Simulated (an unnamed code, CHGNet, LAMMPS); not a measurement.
# fcc Pt: properties by level of theory

Reference values: elastic constant C11 358 GPa (measured, 0 K, low-temperature values given for 0 K; zero-point effects included; as tabulated in Li et al. (2021), arXiv:2102.01972); elastic constant C44 77.4 GPa (measured, 0 K, low-temperature values given for 0 K; zero-point effects included; as tabulated in Li et al. (2021), arXiv:2102.01972).

| level (code) | elastic constant C11 (GPa) | elastic constant C44 (GPa) |
|---|---|---|
| Lennard-Jones jacobson2022 (LAMMPS) | 700 | 400 |
| Morse jacobson2022 (LAMMPS) | 362 | 236 |
| CHGNet 0.3.0 (CHGNet) | 263 | 46.4 |
| HSE06 (unnamed code) | 329 | 39.5 |

Differences from the reference values (errors of the level alone only where the reference is corrected to a static lattice):

```csv
level,elastic constant C11 (%),elastic constant C44 (%)
Lennard-Jones jacobson2022,+96,+417
Morse jacobson2022,+1.1,+205
CHGNet 0.3.0,-27,-40
HSE06,-8.1,-49
```

Nearest: elastic constant C11, not ranked (one source); elastic constant C44, not ranked (one source). Empirical potentials aren't ranked on values they can be fitted to.

Empirical potentials (Lennard-Jones jacobson2022, Morse jacobson2022) are fitted to chosen data, which need not cover the solid at hand: agreement can be built in, and what lay outside the fit can be far off. Machine-learned potentials (CHGNet 0.3.0) are trained on DFT data, which may include these solids.

Caveats: hybrids on metals are sensitive to the k mesh, and metals' shear constants to mesh and smearing together. HSE06 was run on one mesh (14×14×14), so its low C44 may be partly numerical and isn't a measure of the functional alone. The unnamed code's density-functional and Hartree–Fock values are scalar-relativistic unless marked +SOC, with PAW data made under PBE.

Unless a cell is named, each level is at its own relaxed cell (Lennard-Jones jacobson2022 15.05, Morse jacobson2022 15.06, CHGNet 0.3.0 15.72, HSE06 15.12 Å³/atom).

Differences are worked out from the printed values.

Static lattice: no zero-point or thermal effects.

The unnamed code is a first-principles code.
